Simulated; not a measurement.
# BO (doublet): correlated methods under varied settings at distance B1–O2 = 1.077 Å, part 2 of 2

Gaussian basis; the settings change from run to run. Earlier steps stand in the parts before.

**8. MRCISD+Q(relaxed)(7,5)/def2-SVP**

in.yaml reads:

```yaml
crystal:
  periodic: [false, false, false]
  atoms:
    - {symbol: B, position_ang: [0.000000, 0.000000, 0.000000]}
    - {symbol: O, position_ang: [0.000000, 0.000000, 1.077000]}
basis:
  gaussian: {orbitals: def2-SVP, fitting: {mean_field: def2-universal-jkfit}}
magnetization: {spin_polarized: false, initial_magnetization: 1}
correlation: {method: fic_mrcisd_q_relaxed, electrons: all, active_space: {window: {electrons: 7, orbitals: 5}, states: [{multiplicity: 2, weights: [1, 0.5, 1, 1]}, {multiplicity: 4, weights: [1]}], root: 2}}
```

Run with:

```console
> dft run in.yaml --threads 1 --pin off --events-out ev --progress --plain --max-ram 2393MiB
```

The log of the run:

```text
Functional definition: HF
  name "HF"
  cite "Fock, Z. Phys. 61, 126 (1930) doi:10.1007/BF01340294"
  parent pbe
  exchange = exact_x
  correlation = 0
152 factors; integrals over basis functions are off by at most 9.4e-2 eV
mean field evaluation 1: about -2701.4150 eV, gradient 3.9e1 eV
mean field evaluation 2: about -2702.8625 eV, gradient 3.3e1 eV
mean field evaluation 4: about -2705.1260 eV, gradient 8.0e-1 eV
mean field evaluation 8: about -2700.8111 eV, gradient 1.8e-1 eV
mean field evaluation 16: about -2700.8113 eV, gradient 1.5e-4 eV
mean field -2705.12823426 eV, -99.4116290073 hartree, gradient 2.9e-6 eV, S^2 0.750000; 3 other end points of the search recorded, 0 dependent functions left out
reference -2705.12823426 eV, -99.4116290073 hartree; 7, 6 occupied and 21, 22 virtual orbitals, 152 factors
state -2704.90764503 eV, -99.4035225025 hartree
state -2701.20859674 eV, -99.2675849853 hartree
state -2701.06229264 eV, -99.2622084086 hartree
state -2699.30906415 eV, -99.1977784502 hartree
contracted CI cycle   1: correlation 0.00000000 eV, 0.0000000000 hartree, residual 2.75e1 eV
contracted CI cycle   2: correlation -5.83551291 eV, -0.2144511440 hartree, residual 5.91e0 eV
contracted CI cycle   3: correlation -6.29397027 eV, -0.2312991413 hartree, residual 2.54e0 eV
contracted CI cycle   4: correlation -6.36145811 eV, -0.2337792734 hartree, residual 7.50e-1 eV
contracted CI cycle   5: correlation -6.36909098 eV, -0.2340597762 hartree, residual 2.82e-1 eV
contracted CI cycle   6: correlation -6.37002841 eV, -0.2340942262 hartree, residual 9.44e-2 eV
contracted CI cycle   7: correlation -6.37012790 eV, -0.2340978823 hartree, residual 3.20e-2 eV
contracted CI cycle   8: correlation -6.37014025 eV, -0.2340983364 hartree, residual 9.76e-3 eV
contracted CI cycle   9: correlation -6.37014133 eV, -0.2340983760 hartree, residual 2.92e-3 eV
contracted CI cycle  10: correlation -6.37014142 eV, -0.2340983794 hartree, residual 9.50e-4 eV
state -2704.90764503 eV, -99.4035225025 hartree; corrected -2711.87812887 eV, -99.6596830590 hartree
contracted CI cycle   1: correlation 0.00000000 eV, 0.0000000000 hartree, residual 2.60e1 eV
contracted CI cycle   2: correlation -5.17461998 eV, -0.1901637768 hartree, residual 3.68e0 eV
contracted CI cycle   3: correlation -5.34156099 eV, -0.1962987456 hartree, residual 1.49e0 eV
contracted CI cycle   4: correlation -5.37020092 eV, -0.1973512437 hartree, residual 6.38e-1 eV
contracted CI cycle   5: correlation -5.37516008 eV, -0.1975334894 hartree, residual 2.71e-1 eV
contracted CI cycle   6: correlation -5.37619230 eV, -0.1975714228 hartree, residual 1.01e-1 eV
contracted CI cycle   7: correlation -5.37632775 eV, -0.1975764006 hartree, residual 3.39e-2 eV
contracted CI cycle   8: correlation -5.37634375 eV, -0.1975769885 hartree, residual 1.14e-2 eV
contracted CI cycle   9: correlation -5.37634539 eV, -0.1975770489 hartree, residual 4.40e-3 eV
contracted CI cycle  10: correlation -5.37634563 eV, -0.1975770577 hartree, residual 1.49e-3 eV
state -2701.20859674 eV, -99.2675849853 hartree; corrected -2706.92782355 eV, -99.4777626938 hartree
contracted CI cycle   1: correlation 0.00000000 eV, 0.0000000000 hartree, residual 2.59e1 eV
contracted CI cycle   2: correlation -5.22758481 eV, -0.1921101984 hartree, residual 3.73e0 eV
contracted CI cycle   3: correlation -5.40781947 eV, -0.1987337000 hartree, residual 1.43e0 eV
contracted CI cycle   4: correlation -5.43765585 eV, -0.1998301669 hartree, residual 7.03e-1 eV
contracted CI cycle   5: correlation -5.44565832 eV, -0.2001242521 hartree, residual 3.22e-1 eV
contracted CI cycle   6: correlation -5.44724853 eV, -0.2001826912 hartree, residual 1.17e-1 eV
contracted CI cycle   7: correlation -5.44743265 eV, -0.2001894575 hartree, residual 3.35e-2 eV
contracted CI cycle   8: correlation -5.44744514 eV, -0.2001899165 hartree, residual 9.88e-3 eV
contracted CI cycle   9: correlation -5.44744624 eV, -0.2001899571 hartree, residual 3.34e-3 eV
contracted CI cycle  10: correlation -5.44744638 eV, -0.2001899619 hartree, residual 9.87e-4 eV
state -2701.06229264 eV, -99.2622084086 hartree; corrected -2706.89781074 eV, -99.4766597434 hartree
contracted CI cycle   1: correlation 0.00000000 eV, 0.0000000000 hartree, residual 2.63e1 eV
contracted CI cycle   2: correlation -5.46889962 eV, -0.2009783542 hartree, residual 4.12e0 eV
contracted CI cycle   3: correlation -5.67612387 eV, -0.2085937048 hartree, residual 2.95e0 eV
contracted CI cycle   4: correlation -5.77254931 eV, -0.2121372742 hartree, residual 1.62e0 eV
contracted CI cycle   5: correlation -5.60483116 eV, -0.2059737459 hartree, residual 4.38e0 eV
contracted CI cycle   6: correlation -5.72432768 eV, -0.2103651623 hartree, residual 1.07e0 eV
contracted CI cycle   7: correlation -5.73621882 eV, -0.2108021535 hartree, residual 5.92e-1 eV
contracted CI cycle   8: correlation -5.74031305 eV, -0.2109526136 hartree, residual 2.80e-1 eV
contracted CI cycle   9: correlation -5.74167289 eV, -0.2110025867 hartree, residual 1.25e-1 eV
contracted CI cycle  10: correlation -5.74279973 eV, -0.2110439973 hartree, residual 6.57e-1 eV
contracted CI cycle  11: correlation -5.74131583 eV, -0.2109894653 hartree, residual 1.63e-1 eV
contracted CI cycle  12: correlation -5.74161657 eV, -0.2110005172 hartree, residual 5.40e-2 eV
contracted CI cycle  13: correlation -5.74165803 eV, -0.2110020407 hartree, residual 2.48e-2 eV
contracted CI cycle  14: correlation -5.74166351 eV, -0.2110022421 hartree, residual 1.67e-2 eV
contracted CI cycle  15: correlation -5.74166715 eV, -0.2110023759 hartree, residual 8.19e-3 eV
contracted CI cycle  16: correlation -5.74166416 eV, -0.2110022660 hartree, residual 1.83e-2 eV
contracted CI cycle  17: correlation -5.74166627 eV, -0.2110023434 hartree, residual 6.38e-3 eV
contracted CI cycle  18: correlation -5.74166662 eV, -0.2110023566 hartree, residual 2.32e-3 eV
contracted CI cycle  19: correlation -5.74166670 eV, -0.2110023593 hartree, residual 9.70e-4 eV
state -2699.30906415 eV, -99.1977784502 hartree; corrected -2705.45982728 eV, -99.4238148261 hartree
state -2697.64668483 eV, -99.1366871371 hartree
contracted CI cycle   1: correlation 0.00000000 eV, 0.0000000000 hartree, residual 2.56e1 eV
contracted CI cycle   2: correlation -4.94865690 eV, -0.1818597869 hartree, residual 3.24e0 eV
contracted CI cycle   3: correlation -5.07382262 eV, -0.1864595420 hartree, residual 9.62e-1 eV
contracted CI cycle   4: correlation -5.08685490 eV, -0.1869384696 hartree, residual 3.72e-1 eV
contracted CI cycle   5: correlation -5.08957932 eV, -0.1870385902 hartree, residual 1.97e-1 eV
contracted CI cycle   6: correlation -5.09034266 eV, -0.1870666422 hartree, residual 1.02e-1 eV
contracted CI cycle   7: correlation -5.09049495 eV, -0.1870722389 hartree, residual 3.65e-2 eV
contracted CI cycle   8: correlation -5.09051130 eV, -0.1870728397 hartree, residual 9.84e-3 eV
contracted CI cycle   9: correlation -5.09051230 eV, -0.1870728765 hartree, residual 2.42e-3 eV
contracted CI cycle  10: correlation -5.09051235 eV, -0.1870728784 hartree, residual 5.46e-4 eV
state -2697.64668483 eV, -99.1366871371 hartree; corrected -2703.07482602 eV, -99.3361676462 hartree
Total energy: -2706.89781074 eV, -99.4766597434 hartree
```

Run time: 1.8 s. Hardware: 1 thread of Arm Neoverse V1, shared host.

From the report: 14 determinants; active occupations (of the averaged states) 1.78, 1.78, 1.63, 1.52, 0.29.

**9. CASCI(3,9)/6-31G**

in.yaml reads:

```yaml
crystal:
  periodic: [false, false, false]
  atoms:
    - {symbol: B, position_ang: [0.000000, 0.000000, 0.000000]}
    - {symbol: O, position_ang: [0.000000, 0.000000, 1.077000]}
basis:
  gaussian: {orbitals: 6-31G}
magnetization: {spin_polarized: false, initial_magnetization: 1}
correlation: {active_space: {window: {electrons: 3, orbitals: 9}, fixed_orbitals: true, states: [{multiplicity: 2, weights: [1, 1, 0.5, 1]}, {multiplicity: 4, weights: [1]}]}}
accuracy: high
scf: {lower_state_search: off}
output: {forces: true}
```

Same command.

The log of the run:

```text
Functional definition: HF
  name "HF"
  cite "Fock, Z. Phys. 61, 126 (1930) doi:10.1007/BF01340294"
  parent pbe
  exchange = exact_x
  correlation = 0
these checks for a lower state are left out or cut short: starts, cluster_reference, orbital_swaps, neighbouring_geometries, increment
355 factors; integrals over basis functions are off by at most 1.2e-8 eV
mean field evaluation 1: about -2701.8812 eV, gradient 3.9e1 eV
mean field evaluation 2: about -2701.8893 eV, gradient 3.9e1 eV
mean field evaluation 4: about -2705.6355 eV, gradient 3.2e0 eV
mean field evaluation 8: about -2705.7154 eV, gradient 4.6e-4 eV
mean field evaluation 16: about -2705.7154 eV, gradient 1.9e-8 eV
mean field -2705.71542657 eV, -99.4332079266 hartree, gradient 1.9e-8 eV, S^2 0.750000; 0 other end points of the search recorded, 0 dependent functions left out
reference -2705.71542657 eV, -99.4332079266 hartree; 7, 6 occupied and 11, 12 virtual orbitals, 355 factors
state -2706.17147489 eV, -99.4499673932 hartree
state -2700.74096872 eV, -99.2503999724 hartree
state -2697.29697225 eV, -99.1238354367 hartree
state -2696.54977162 eV, -99.0963763199 hartree
state -2697.35504117 eV, -99.1259694301 hartree
the calculation of the forces begins
WARN: the results are in doubt because the space or a class takes a part of the degenerate orbitals at -15.3744 eV
Total energy: -2699.88127612 eV, -99.2188068520 hartree
Atom 0 at     0.000000     0.000000     0.000000 Å, force     0.000000    -0.000000   -26.749724 eV/Å
Atom 1 at     0.000000     0.000000     1.077000 Å, force    -0.000000     0.000000    26.749724 eV/Å
Dipole moment:     0.000000    -0.000000    -0.308600 e Å
In doubt: the space or a class takes a part of the degenerate orbitals at -15.3744 eV
Checks for a lower state left out: starts, cluster_reference, orbital_swaps, neighbouring_geometries, increment
```

Run time: 0.21 s. Hardware: 1 thread of Arm Neoverse V1, shared host.

From the report: 92 determinants; active occupations (of the averaged states) 1.53, 0.87, 0.47, 0.12, 0.01, 0.00, 0.00, 0.00, 0.00. The program marks this result as in doubt; its last lines say why.

**10. CASSCF(1,5)/6-31G**

in.yaml reads:

```yaml
crystal:
  periodic: [false, false, false]
  atoms:
    - {symbol: B, position_ang: [0.000000, 0.000000, 0.000000]}
    - {symbol: O, position_ang: [0.000000, 0.000000, 1.077000]}
basis:
  gaussian: {orbitals: 6-31G}
magnetization: {spin_polarized: false, initial_magnetization: 1}
correlation: {active_space: {window: {electrons: 1, orbitals: 5}}}
scf: {lower_state_search: full}
output: {forces: true}
```

Launched as before.

The log of the run:

```text
Functional definition: HF
  name "HF"
  cite "Fock, Z. Phys. 61, 126 (1930) doi:10.1007/BF01340294"
  parent pbe
  exchange = exact_x
  correlation = 0
201 factors; integrals over basis functions are off by at most 1.5e-4 eV
mean field evaluation 1: about -2701.8812 eV, gradient 3.9e1 eV
mean field evaluation 2: about -2701.8892 eV, gradient 3.9e1 eV
mean field evaluation 4: about -2705.6353 eV, gradient 3.2e0 eV
mean field evaluation 8: about -2705.7153 eV, gradient 4.6e-4 eV
mean field evaluation 16: about -2701.3246 eV, gradient 1.8e-4 eV
mean field evaluation 32: about -2640.7442 eV, gradient 2.3e2 eV
mean field evaluation 64: about -2665.2672 eV, gradient 6.0e1 eV
mean field evaluation 96: about -2705.6903 eV, gradient 1.7e0 eV
a density is far from that of the atoms, so the factors are made again for it
218 factors; integrals over basis functions are off by at most 4.4e-5 eV
mean field evaluation 128: about -2704.6454 eV, gradient 1.9e1 eV
mean field evaluation 160: about -2705.6427 eV, gradient 3.7e0 eV
mean field evaluation 192: about -2705.7154 eV, gradient 1.4e-1 eV
mean field -2705.71541139 eV, -99.4332073689 hartree, gradient 2.9e-6 eV, S^2 0.750000; 9 other end points of the search recorded, 0 dependent functions left out
reference -2705.71541139 eV, -99.4332073689 hartree; 7, 6 occupied and 11, 12 virtual orbitals, 218 factors
state -2705.71541139 eV, -99.4332073689 hartree
the calculation of the forces begins
Total energy: -2705.71541139 eV, -99.4332073689 hartree
Atom 0 at     0.000000     0.000000     0.000000 Å, force    -0.000000    -0.000000   -17.758727 eV/Å
Atom 1 at     0.000000     0.000000     1.077000 Å, force     0.000000     0.000000    17.758727 eV/Å
Dipole moment:     0.000000     0.000000    -0.526335 e Å
```

Run time: 0.34 s. Hardware: 1 thread of Arm Neoverse V1, shared host.

From the report: 5 determinants; active occupations 1.00, 0.00, 0.00, 0.00, 0.00. With so small a space the active step adds no correlation: the energy is the mean field's.

**11. All runs side by side**

Where basis and cores are those of an earlier FCI/6-31G run (-2710.3823 eV), and the state is the same kind, the miss against it is given. † marks a result that the program doubts.

```tsv
level	correlated	functions	energy (eV)	from FCI (meV)	time
CASSCF(1,8)/def2-mTZVP		43	-2708.2929		0.51 s
HF/6-31G*		30	-2707.2714		0.15 s
CCSDT on ROHF/6-31G	outside noble gas	18	-2710.3705	11.9	1.1 s
NEVPT2(3,4)/def2-SVPD	outside noble gas	43	-2711.8429		1.1 s
CCSDT(Q)/B/6-31G (on PBE orbitals)	outside noble gas	18	-2710.3463	36.1	4 s
CCSD(T) on ROHF/6-31G*	outside noble gas	30	-2713.6507		1 s
MRCISD+Q(relaxed)(7,5)/def2-SVP (excited root 2 of an average)	all	28	-2706.8978		1.8 s
CASCI(3,9)/6-31G (mean of several states) †		18	-2699.8813		0.21 s
CASSCF(1,5)/6-31G		18	-2705.7154	4666.9	0.34 s
```

**12. Results**

This closing draws on all 2 parts.

| quantity | value |
| --- | --- |
| runs | 9 |
| quickest | HF/6-31G*, 0.15 s |
| slowest | CCSDT(Q)/B/6-31G (on PBE orbitals), 4 s |

**Reading.** Total energies in different bases, with other cores or another treatment of relativity can't be set against each other. CCSDT(Q)/B/6-31G (on PBE orbitals) took 27 times as long as HF/6-31G*; the jobs differ in more than the method. Among the correlated runs with a miss given, it spans +12 to +36 meV. Hartree-Fock, CASSCF and CASCI lack dynamic correlation by design. Cores frozen from Kohn-Sham orbitals shift the total energy.
